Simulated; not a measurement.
Question: Cu (fcc (Cu type), Fm-3m) is relaxed with the unnamed program at the PBEsol level (PAW). What lattice parameters of the conventional cell result?

Answer: a = 3.563 Å.

Measured, for comparison: a (Å) 3.595 [static lattice; 0 K; as given in Gábor I. Csonka, John P. Perdew, Adrienn Ruzsinszky et al., Physical Review B (2009), arXiv:0903.4037] against 3.563. The calculation is for a static lattice.

Symmetry was held in the PBEsol relaxation. No spin polarisation was allowed.

Potentials: the earlier of the program's two PAW sets. The files were generated under PBE; for other functionals the program regenerates the frozen cores, and for LDA and PBEsol the local potential too.
